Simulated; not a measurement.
# AlH₃O (triplet): wB97M-V, B2PLYP over a scan of the distance Al1–H4 along a hydrogen transfer, cc-pVDZ

Aim: run AlH₃O (triplet) with these functionals over a scan of the distance Al1–H4 along a hydrogen transfer, and hold them against the top wave-function level at the same points.

The runs use an electronic-structure code, Gaussian basis; cc-pVDZ, all electrons in the functionals, frozen cores in the correlation of double hybrids and RPA.

Plan: wB97M-V, B2PLYP, at 1.475 Å; 1.586 Å; 1.692 Å; 1.799 Å; 1.905 Å; 2.012 Å; 2.118 Å; 2.225 Å; 2.331 Å.

13 further runs of the same task are left out: 9 for a known fault of the program, 4 that didn't finish.

### 1 What is computed

The geometry derives from fragments relaxed apart (PBE0/def2-TZVP) and kept rigid, so it is no stationary point. A hydrogen atom is moved between rigid fragments.

5 atoms, charge 0, spin multiplicity 3.

Atoms are counted from 1 here; the program's logs count them from 0.

Bond lengths: Al1–H2 1.586 Å, Al1–H3 1.586 Å, Al1–H4 1.586 Å. Angles: H2–Al1–H3 120.0°, H2–Al1–H4 120.0°, H3–Al1–H4 120.0°.

No dispersion term is added; wB97M-V holds VV10 nonlocal correlation.

The geometry shown and the zero of energy belong to the point 1.586 Å. The yardstick, UCCSDT(Q), and other wave-function levels (R restricted, U unrestricted, valence and pair active spaces) come from earlier runs.

### 2 wB97M-V, 1.475 Å

File in.yaml:

```yaml
crystal:
  periodic: [false, false, false]
  atoms:
    - {symbol: Al, position_ang: [-1.152539, 0.000000, 0.000000]}
    - {symbol: H, position_ang: [-1.945463, 1.373384, 0.000000]}
    - {symbol: H, position_ang: [-1.945463, -1.373384, 0.000000]}
    - {symbol: H, position_ang: [0.322461, 0.000000, 0.000000]}
    - {symbol: O, position_ang: [2.168461, 0.000000, 0.000000]}
basis:
  gaussian: {orbitals: cc-pVDZ}
magnetization: {spin_polarized: true, initial_magnetization: 2}
hamiltonian: {xc: {name: wB97M-V}}
output: {orbitals: {seedname: orbitals}}
```

Started as:

```bash
dft run in.yaml --threads 1 --pin off --events-out ev --progress --plain --max-ram 2393MiB
```

The log of the run, shortened:

```text
Functional definition: wB97M-V
  name "wB97M-V"
  cite "Mardirossian & Head-Gordon, J. Chem. Phys. 144, 214110 (2016) doi:10.1063/1.4952647"
  cite "Becke, J. Chem. Phys. 107, 8554 (1997) doi:10.1063/1.475007"
  cite "Vydrov & Van Voorhis, J. Chem. Phys. 133, 244103 (2010) doi:10.1063/1.3521275"
  # Of w^i u^j: cxij and so on, Table III.
[...]
  gx(w, u) = 1 - cx + cx01*u + cx10*w
  gss(w, u) = css00 + css04*u^4 + css10*w + css20*w^2 + css43*w^4*u^3
  gos(w, u) = cos00 + cos10*w + (cos20 + cos21*u)*w^2 + (cos60 + cos61*u)*w^6
[...]
      + integral(e_c_pw_mod_opposite_spin*gos(b97_w_opposite, b97_u_opposite)) + vv10(b, c)
435 factors; integrals over basis functions are off by at most 1.1e-3 eV
151 factors; integrals over basis functions are off by at most 5.5e-5 eV
[...]
mean field -8685.98019525 eV, -319.2038846066 hartree, gradient 9.7e-6 eV, S^2 2.003893; 2 other end points of the search recorded, 0 dependent functions left out
reference -8685.98023952 eV, -319.2038862337 hartree; 13, 11 occupied and 34, 36 virtual orbitals, 435 factors
Total energy: -8685.98023952 eV, -319.2038862337 hartree
```

It took 25 s on 1 thread of Arm Neoverse V1, shared host.

From the report: ⟨S²⟩ of the determinant 2.004 (pure triplet: 2.00).

### 3 wB97M-V, 1.586 Å

File in.yaml:

```yaml
crystal:
  periodic: [false, false, false]
  atoms:
    - {symbol: Al, position_ang: [-1.154968, 0.000000, 0.000000]}
    - {symbol: H, position_ang: [-1.947891, 1.373384, 0.000000]}
    - {symbol: H, position_ang: [-1.947891, -1.373384, 0.000000]}
    - {symbol: H, position_ang: [0.430880, 0.000000, 0.000000]}
    - {symbol: O, position_ang: [2.166032, 0.000000, 0.000000]}
basis:
  gaussian: {orbitals: cc-pVDZ}
magnetization: {spin_polarized: true, initial_magnetization: 2}
hamiltonian: {xc: {name: wB97M-V}}
output: {forces: true, orbitals: {seedname: orbitals}}
```

Same command.

The log of the run, shortened:

```text
Functional definition: wB97M-V
  name "wB97M-V"
  cite "Mardirossian & Head-Gordon, J. Chem. Phys. 144, 214110 (2016) doi:10.1063/1.4952647"
  cite "Becke, J. Chem. Phys. 107, 8554 (1997) doi:10.1063/1.475007"
  cite "Vydrov & Van Voorhis, J. Chem. Phys. 133, 244103 (2010) doi:10.1063/1.3521275"
  # Of w^i u^j: cxij and so on, Table III.
[...]
  gx(w, u) = 1 - cx + cx01*u + cx10*w
  gss(w, u) = css00 + css04*u^4 + css10*w + css20*w^2 + css43*w^4*u^3
  gos(w, u) = cos00 + cos10*w + (cos20 + cos21*u)*w^2 + (cos60 + cos61*u)*w^6
[...]
      + integral(e_c_pw_mod_opposite_spin*gos(b97_w_opposite, b97_u_opposite)) + vv10(b, c)
435 factors; integrals over basis functions are off by at most 1.2e-3 eV
151 factors; integrals over basis functions are off by at most 5.6e-5 eV
[...]
mean field -8686.07710455 eV, -319.2074459578 hartree, gradient 3.0e-10 eV, S^2 2.005265; 2 other end points of the search recorded, 0 dependent functions left out
[...]
reference -8686.07714887 eV, -319.2074475863 hartree; 13, 11 occupied and 34, 36 virtual orbitals, 435 factors
Total energy: -8686.07714887 eV, -319.2074475863 hartree
Atom 0 at    -1.154968     0.000000     0.000000 Å, force    -0.386882    -0.000000     0.000000 eV/Å
Atom 1 at    -1.947891     1.373384     0.000000 Å, force     0.054019    -0.003113    -0.000000 eV/Å
Atom 2 at    -1.947891    -1.373384     0.000000 Å, force     0.054019     0.003113     0.000000 eV/Å
Atom 3 at     0.430880     0.000000     0.000000 Å, force     0.126086     0.000000    -0.000000 eV/Å
Atom 4 at     2.166032     0.000000     0.000000 Å, force     0.152758     0.000000    -0.000000 eV/Å
Dipole moment:    -0.185789     0.000000    -0.000000 e Å
```

It took 51 s on 1 thread of Arm Neoverse V1, shared host.

From the report: ⟨S²⟩ of the determinant 2.005 (pure triplet: 2.00).

### 4 wB97M-V, 1.692 Å

File in.yaml:

```yaml
crystal:
  periodic: [false, false, false]
  atoms:
    - {symbol: Al, position_ang: [-1.157293, 0.000000, 0.000000]}
    - {symbol: H, position_ang: [-1.950217, 1.373384, 0.000000]}
    - {symbol: H, position_ang: [-1.950217, -1.373384, 0.000000]}
    - {symbol: H, position_ang: [0.534707, 0.000000, 0.000000]}
    - {symbol: O, position_ang: [2.163707, 0.000000, 0.000000]}
basis:
  gaussian: {orbitals: cc-pVDZ}
magnetization: {spin_polarized: true, initial_magnetization: 2}
hamiltonian: {xc: {name: wB97M-V}}
output: {forces: true, orbitals: {seedname: orbitals}}
```

The command is unchanged.

The log of the run, shortened:

```text
Functional definition: wB97M-V
  name "wB97M-V"
  cite "Mardirossian & Head-Gordon, J. Chem. Phys. 144, 214110 (2016) doi:10.1063/1.4952647"
  cite "Becke, J. Chem. Phys. 107, 8554 (1997) doi:10.1063/1.475007"
  cite "Vydrov & Van Voorhis, J. Chem. Phys. 133, 244103 (2010) doi:10.1063/1.3521275"
  # Of w^i u^j: cxij and so on, Table III.
[...]
  gx(w, u) = 1 - cx + cx01*u + cx10*w
  gss(w, u) = css00 + css04*u^4 + css10*w + css20*w^2 + css43*w^4*u^3
  gos(w, u) = cos00 + cos10*w + (cos20 + cos21*u)*w^2 + (cos60 + cos61*u)*w^6
[...]
      + integral(e_c_pw_mod_opposite_spin*gos(b97_w_opposite, b97_u_opposite)) + vv10(b, c)
435 factors; integrals over basis functions are off by at most 1.5e-3 eV
151 factors; integrals over basis functions are off by at most 5.7e-5 eV
[...]
mean field -8686.04315156 eV, -319.2061982084 hartree, gradient 2.2e-10 eV, S^2 2.007839; 3 other end points of the search recorded, 0 dependent functions left out
[...]
reference -8686.04319620 eV, -319.2061998489 hartree; 13, 11 occupied and 34, 36 virtual orbitals, 435 factors
Total energy: -8686.04319620 eV, -319.2061998489 hartree
Atom 0 at    -1.157293     0.000000     0.000000 Å, force     0.475583    -0.000000    -0.000000 eV/Å
Atom 1 at    -1.950217     1.373384     0.000000 Å, force     0.094850     0.000051    -0.000000 eV/Å
Atom 2 at    -1.950217    -1.373384     0.000000 Å, force     0.094850    -0.000051     0.000000 eV/Å
Atom 3 at     0.534707     0.000000     0.000000 Å, force    -0.639940     0.000000     0.000000 eV/Å
Atom 4 at     2.163707     0.000000     0.000000 Å, force    -0.025345    -0.000000     0.000000 eV/Å
Dipole moment:    -0.277184     0.000000    -0.000000 e Å
```

Wall time 2.4 min (1 thread of Arm Neoverse V1, shared host).

From the report: ⟨S²⟩ of the determinant 2.008 (pure triplet: 2.00).

From 1.586 Å: +0.034 eV.

### 5 wB97M-V, 1.799 Å

File in.yaml:

```yaml
crystal:
  periodic: [false, false, false]
  atoms:
    - {symbol: Al, position_ang: [-1.159638, 0.000000, 0.000000]}
    - {symbol: H, position_ang: [-1.952561, 1.373384, 0.000000]}
    - {symbol: H, position_ang: [-1.952561, -1.373384, 0.000000]}
    - {symbol: H, position_ang: [0.639362, 0.000000, 0.000000]}
    - {symbol: O, position_ang: [2.161362, 0.000000, 0.000000]}
basis:
  gaussian: {orbitals: cc-pVDZ}
magnetization: {spin_polarized: true, initial_magnetization: 2}
hamiltonian: {xc: {name: wB97M-V}}
output: {orbitals: {seedname: orbitals}}
```

Same command.

The log of the run, shortened:

```text
Functional definition: wB97M-V
  name "wB97M-V"
  cite "Mardirossian & Head-Gordon, J. Chem. Phys. 144, 214110 (2016) doi:10.1063/1.4952647"
  cite "Becke, J. Chem. Phys. 107, 8554 (1997) doi:10.1063/1.475007"
  cite "Vydrov & Van Voorhis, J. Chem. Phys. 133, 244103 (2010) doi:10.1063/1.3521275"
  # Of w^i u^j: cxij and so on, Table III.
[...]
  gx(w, u) = 1 - cx + cx01*u + cx10*w
  gss(w, u) = css00 + css04*u^4 + css10*w + css20*w^2 + css43*w^4*u^3
  gos(w, u) = cos00 + cos10*w + (cos20 + cos21*u)*w^2 + (cos60 + cos61*u)*w^6
[...]
      + integral(e_c_pw_mod_opposite_spin*gos(b97_w_opposite, b97_u_opposite)) + vv10(b, c)
435 factors; integrals over basis functions are off by at most 1.8e-3 eV
151 factors; integrals over basis functions are off by at most 5.8e-5 eV
[...]
mean field -8685.96799290 eV, -319.2034361785 hartree, gradient 6.0e-6 eV, S^2 2.011913; 3 other end points of the search recorded, 0 dependent functions left out
reference -8685.96803764 eV, -319.2034378226 hartree; 13, 11 occupied and 34, 36 virtual orbitals, 435 factors
Total energy: -8685.96803764 eV, -319.2034378226 hartree
```

It took 89 s on 1 thread of Arm Neoverse V1, shared host.

From the report: ⟨S²⟩ of the determinant 2.012 (pure triplet: 2.00).

From 1.586 Å: +0.109 eV.

### 6 wB97M-V, 1.905 Å

File in.yaml:

```yaml
crystal:
  periodic: [false, false, false]
  atoms:
    - {symbol: Al, position_ang: [-1.161960, 0.000000, 0.000000]}
    - {symbol: H, position_ang: [-1.954884, 1.373384, 0.000000]}
    - {symbol: H, position_ang: [-1.954884, -1.373384, 0.000000]}
    - {symbol: H, position_ang: [0.743040, 0.000000, 0.000000]}
    - {symbol: O, position_ang: [2.159040, 0.000000, 0.000000]}
basis:
  gaussian: {orbitals: cc-pVDZ}
magnetization: {spin_polarized: true, initial_magnetization: 2}
hamiltonian: {xc: {name: wB97M-V}}
output: {forces: true, orbitals: {seedname: orbitals}}
```

The command is unchanged.

The log of the run, shortened:

```text
Functional definition: wB97M-V
  name "wB97M-V"
  cite "Mardirossian & Head-Gordon, J. Chem. Phys. 144, 214110 (2016) doi:10.1063/1.4952647"
  cite "Becke, J. Chem. Phys. 107, 8554 (1997) doi:10.1063/1.475007"
  cite "Vydrov & Van Voorhis, J. Chem. Phys. 133, 244103 (2010) doi:10.1063/1.3521275"
  # Of w^i u^j: cxij and so on, Table III.
[...]
  gx(w, u) = 1 - cx + cx01*u + cx10*w
  gss(w, u) = css00 + css04*u^4 + css10*w + css20*w^2 + css43*w^4*u^3
  gos(w, u) = cos00 + cos10*w + (cos20 + cos21*u)*w^2 + (cos60 + cos61*u)*w^6
[...]
      + integral(e_c_pw_mod_opposite_spin*gos(b97_w_opposite, b97_u_opposite)) + vv10(b, c)
437 factors; integrals over basis functions are off by at most 1.8e-3 eV
151 factors; integrals over basis functions are off by at most 6.0e-5 eV
[...]
mean field -8685.93867806 eV, -319.2023588778 hartree, gradient 2.7e-10 eV, S^2 2.015540; 3 other end points of the search recorded, 0 dependent functions left out
[...]
reference -8685.93872286 eV, -319.2023605245 hartree; 13, 11 occupied and 34, 36 virtual orbitals, 437 factors
Total energy: -8685.93872286 eV, -319.2023605245 hartree
Atom 0 at    -1.161960     0.000000     0.000000 Å, force     0.848120    -0.000000     0.000000 eV/Å
Atom 1 at    -1.954884     1.373384     0.000000 Å, force     0.115626     0.035803    -0.000000 eV/Å
Atom 2 at    -1.954884    -1.373384     0.000000 Å, force     0.115626    -0.035803     0.000000 eV/Å
Atom 3 at     0.743040     0.000000     0.000000 Å, force     0.206978     0.000000    -0.000000 eV/Å
Atom 4 at     2.159040     0.000000     0.000000 Å, force    -1.286349    -0.000000    -0.000000 eV/Å
Dipole moment:    -0.438914     0.000000    -0.000000 e Å
```

It took 98 s on 1 thread of Arm Neoverse V1, shared host.

From the report: ⟨S²⟩ of the determinant 2.016 (pure triplet: 2.00).

From 1.586 Å: +0.138 eV.

### 7 wB97M-V, 2.012 Å

File in.yaml:

```yaml
crystal:
  periodic: [false, false, false]
  atoms:
    - {symbol: Al, position_ang: [-1.164304, 0.000000, 0.000000]}
    - {symbol: H, position_ang: [-1.957228, 1.373384, 0.000000]}
    - {symbol: H, position_ang: [-1.957228, -1.373384, 0.000000]}
    - {symbol: H, position_ang: [0.847696, 0.000000, 0.000000]}
    - {symbol: O, position_ang: [2.156696, 0.000000, 0.000000]}
basis:
  gaussian: {orbitals: cc-pVDZ}
magnetization: {spin_polarized: true, initial_magnetization: 2}
hamiltonian: {xc: {name: wB97M-V}}
output: {orbitals: {seedname: orbitals}}
```

Same command.

The log of the run, shortened:

```text
Functional definition: wB97M-V
  name "wB97M-V"
  cite "Mardirossian & Head-Gordon, J. Chem. Phys. 144, 214110 (2016) doi:10.1063/1.4952647"
  cite "Becke, J. Chem. Phys. 107, 8554 (1997) doi:10.1063/1.475007"
  cite "Vydrov & Van Voorhis, J. Chem. Phys. 133, 244103 (2010) doi:10.1063/1.3521275"
  # Of w^i u^j: cxij and so on, Table III.
[...]
  gx(w, u) = 1 - cx + cx01*u + cx10*w
  gss(w, u) = css00 + css04*u^4 + css10*w + css20*w^2 + css43*w^4*u^3
  gos(w, u) = cos00 + cos10*w + (cos20 + cos21*u)*w^2 + (cos60 + cos61*u)*w^6
[...]
      + integral(e_c_pw_mod_opposite_spin*gos(b97_w_opposite, b97_u_opposite)) + vv10(b, c)
439 factors; integrals over basis functions are off by at most 1.4e-3 eV
151 factors; integrals over basis functions are off by at most 6.1e-5 eV
[...]
mean field -8686.03419027 eV, -319.2058688871 hartree, gradient 6.3e-6 eV, S^2 2.014545; 2 other end points of the search recorded, 0 dependent functions left out
reference -8686.03423508 eV, -319.2058705336 hartree; 13, 11 occupied and 34, 36 virtual orbitals, 439 factors
Total energy: -8686.03423508 eV, -319.2058705336 hartree
```

Run time: 69 s. Hardware: 1 thread of Arm Neoverse V1, shared host.

From the report: ⟨S²⟩ of the determinant 2.015 (pure triplet: 2.00).

From 1.586 Å: +0.043 eV.

### 8 wB97M-V, 2.118 Å

File in.yaml:

```yaml
crystal:
  periodic: [false, false, false]
  atoms:
    - {symbol: Al, position_ang: [-1.166627, 0.000000, 0.000000]}
    - {symbol: H, position_ang: [-1.959551, 1.373384, 0.000000]}
    - {symbol: H, position_ang: [-1.959550, -1.373384, 0.000000]}
    - {symbol: H, position_ang: [0.951373, 0.000000, 0.000000]}
    - {symbol: O, position_ang: [2.154373, 0.000000, 0.000000]}
basis:
  gaussian: {orbitals: cc-pVDZ}
magnetization: {spin_polarized: true, initial_magnetization: 2}
hamiltonian: {xc: {name: wB97M-V}}
output: {orbitals: {seedname: orbitals}}
```

The command is unchanged.

The log of the run, shortened:

```text
Functional definition: wB97M-V
  name "wB97M-V"
  cite "Mardirossian & Head-Gordon, J. Chem. Phys. 144, 214110 (2016) doi:10.1063/1.4952647"
  cite "Becke, J. Chem. Phys. 107, 8554 (1997) doi:10.1063/1.475007"
  cite "Vydrov & Van Voorhis, J. Chem. Phys. 133, 244103 (2010) doi:10.1063/1.3521275"
  # Of w^i u^j: cxij and so on, Table III.
[...]
  gx(w, u) = 1 - cx + cx01*u + cx10*w
  gss(w, u) = css00 + css04*u^4 + css10*w + css20*w^2 + css43*w^4*u^3
  gos(w, u) = cos00 + cos10*w + (cos20 + cos21*u)*w^2 + (cos60 + cos61*u)*w^6
[...]
      + integral(e_c_pw_mod_opposite_spin*gos(b97_w_opposite, b97_u_opposite)) + vv10(b, c)
439 factors; integrals over basis functions are off by at most 1.0e-3 eV
151 factors; integrals over basis functions are off by at most 6.1e-5 eV
[...]
mean field -8686.26854288 eV, -319.2144811865 hartree, gradient 3.8e-6 eV, S^2 2.009608; 2 other end points of the search recorded, 0 dependent functions left out
reference -8686.26858761 eV, -319.2144828302 hartree; 13, 11 occupied and 34, 36 virtual orbitals, 439 factors
Total energy: -8686.26858761 eV, -319.2144828302 hartree
```

Run time: 71 s. Hardware: 1 thread of Arm Neoverse V1, shared host.

From the report: ⟨S²⟩ of the determinant 2.010 (pure triplet: 2.00).

From 1.586 Å: -0.191 eV.

### 9 wB97M-V, 2.225 Å

File in.yaml:

```yaml
crystal:
  periodic: [false, false, false]
  atoms:
    - {symbol: Al, position_ang: [-1.168971, 0.000000, 0.000000]}
    - {symbol: H, position_ang: [-1.961895, 1.373384, 0.000000]}
    - {symbol: H, position_ang: [-1.961895, -1.373384, 0.000000]}
    - {symbol: H, position_ang: [1.056029, 0.000000, 0.000000]}
    - {symbol: O, position_ang: [2.152029, 0.000000, 0.000000]}
basis:
  gaussian: {orbitals: cc-pVDZ}
magnetization: {spin_polarized: true, initial_magnetization: 2}
hamiltonian: {xc: {name: wB97M-V}}
output: {orbitals: {seedname: orbitals}}
```

Same command.

The log of the run, shortened:

```text
Functional definition: wB97M-V
  name "wB97M-V"
  cite "Mardirossian & Head-Gordon, J. Chem. Phys. 144, 214110 (2016) doi:10.1063/1.4952647"
  cite "Becke, J. Chem. Phys. 107, 8554 (1997) doi:10.1063/1.475007"
  cite "Vydrov & Van Voorhis, J. Chem. Phys. 133, 244103 (2010) doi:10.1063/1.3521275"
  # Of w^i u^j: cxij and so on, Table III.
[...]
  gx(w, u) = 1 - cx + cx01*u + cx10*w
  gss(w, u) = css00 + css04*u^4 + css10*w + css20*w^2 + css43*w^4*u^3
  gos(w, u) = cos00 + cos10*w + (cos20 + cos21*u)*w^2 + (cos60 + cos61*u)*w^6
[...]
      + integral(e_c_pw_mod_opposite_spin*gos(b97_w_opposite, b97_u_opposite)) + vv10(b, c)
437 factors; integrals over basis functions are off by at most 2.0e-3 eV
151 factors; integrals over basis functions are off by at most 6.2e-5 eV
[...]
mean field -8686.55228972 eV, -319.2249086907 hartree, gradient 2.3e-6 eV, S^2 2.005623; 2 other end points of the search recorded, 0 dependent functions left out
reference -8686.55233434 eV, -319.2249103304 hartree; 13, 11 occupied and 34, 36 virtual orbitals, 437 factors
Total energy: -8686.55233434 eV, -319.2249103304 hartree
```

Wall time 69 s (1 thread of Arm Neoverse V1, shared host).

From the report: ⟨S²⟩ of the determinant 2.006 (pure triplet: 2.00).

From 1.586 Å: -0.475 eV.

### 10 wB97M-V, 2.331 Å

File in.yaml:

```yaml
crystal:
  periodic: [false, false, false]
  atoms:
    - {symbol: Al, position_ang: [-1.171294, 0.000000, 0.000000]}
    - {symbol: H, position_ang: [-1.964217, 1.373384, 0.000000]}
    - {symbol: H, position_ang: [-1.964217, -1.373384, 0.000000]}
    - {symbol: H, position_ang: [1.159706, 0.000000, 0.000000]}
    - {symbol: O, position_ang: [2.149706, 0.000000, 0.000000]}
basis:
  gaussian: {orbitals: cc-pVDZ}
magnetization: {spin_polarized: true, initial_magnetization: 2}
hamiltonian: {xc: {name: wB97M-V}}
output: {orbitals: {seedname: orbitals}}
```

The command is unchanged.

The log of the run, shortened:

```text
Functional definition: wB97M-V
  name "wB97M-V"
  cite "Mardirossian & Head-Gordon, J. Chem. Phys. 144, 214110 (2016) doi:10.1063/1.4952647"
  cite "Becke, J. Chem. Phys. 107, 8554 (1997) doi:10.1063/1.475007"
  cite "Vydrov & Van Voorhis, J. Chem. Phys. 133, 244103 (2010) doi:10.1063/1.3521275"
  # Of w^i u^j: cxij and so on, Table III.
[...]
  gx(w, u) = 1 - cx + cx01*u + cx10*w
  gss(w, u) = css00 + css04*u^4 + css10*w + css20*w^2 + css43*w^4*u^3
  gos(w, u) = cos00 + cos10*w + (cos20 + cos21*u)*w^2 + (cos60 + cos61*u)*w^6
[...]
      + integral(e_c_pw_mod_opposite_spin*gos(b97_w_opposite, b97_u_opposite)) + vv10(b, c)
437 factors; integrals over basis functions are off by at most 1.4e-3 eV
151 factors; integrals over basis functions are off by at most 6.2e-5 eV
[...]
mean field -8686.68986582 eV, -319.2299645189 hartree, gradient 5.0e-6 eV, S^2 2.003708; 2 other end points of the search recorded, 0 dependent functions left out
reference -8686.68991033 eV, -319.2299661548 hartree; 13, 11 occupied and 34, 36 virtual orbitals, 437 factors
Total energy: -8686.68991033 eV, -319.2299661548 hartree
```

It took 67 s on 1 thread of Arm Neoverse V1, shared host.

From the report: ⟨S²⟩ of the determinant 2.004 (pure triplet: 2.00).

From 1.586 Å: -0.613 eV.

### 11 B2PLYP, 1.475 Å

File in.yaml:

```yaml
crystal:
  periodic: [false, false, false]
  atoms:
    - {symbol: Al, position_ang: [-1.152539, 0.000000, 0.000000]}
    - {symbol: H, position_ang: [-1.945463, 1.373384, 0.000000]}
    - {symbol: H, position_ang: [-1.945463, -1.373384, 0.000000]}
    - {symbol: H, position_ang: [0.322461, 0.000000, 0.000000]}
    - {symbol: O, position_ang: [2.168461, 0.000000, 0.000000]}
basis:
  gaussian: {orbitals: cc-pVDZ}
magnetization: {spin_polarized: true, initial_magnetization: 2}
hamiltonian: {xc: {name: B2PLYP}}
correlation: {electrons: outside_noble_gas}
```

Same command.

The log of the run, shortened:

```text
Functional definition: B2PLYP
  name "B2PLYP"
  cite "Grimme, J. Chem. Phys. 124, 034108 (2006) doi:10.1063/1.2148954"
  cite "Becke, Phys. Rev. A 38, 3098 (1988) doi:10.1103/PhysRevA.38.3098"
  cite "Lee, Yang & Parr, Phys. Rev. B 37, 785 (1988) doi:10.1103/PhysRevB.37.785"
[...]
435 factors; integrals over basis functions are off by at most 1.1e-3 eV
[...]
mean field -8680.73916416 eV, -319.0112802666 hartree, gradient 4.7e-10 eV, S^2 2.005113; 4 other end points of the search recorded, 0 dependent functions left out
6 core orbitals not correlated: weight in the atoms' cores, before any rotation towards them, 1.000 or more for the frozen orbitals, at most 0.000 for the correlated occupied ones
reference -8680.73930450 eV, -319.0112854241 hartree; 7, 5 occupied and 34, 36 virtual orbitals, 435 factors
second order -6.06903725 eV of doubles, -0.00000000 eV of singles
Total energy: -8682.37794456 eV, -319.0715043354 hartree
```

Run time: 12 s. Hardware: 1 thread of Arm Neoverse V1, shared host.

From the report: ⟨S²⟩ of the determinant 2.005 (pure triplet: 2.00).

(Continued in part 2 of 2.)
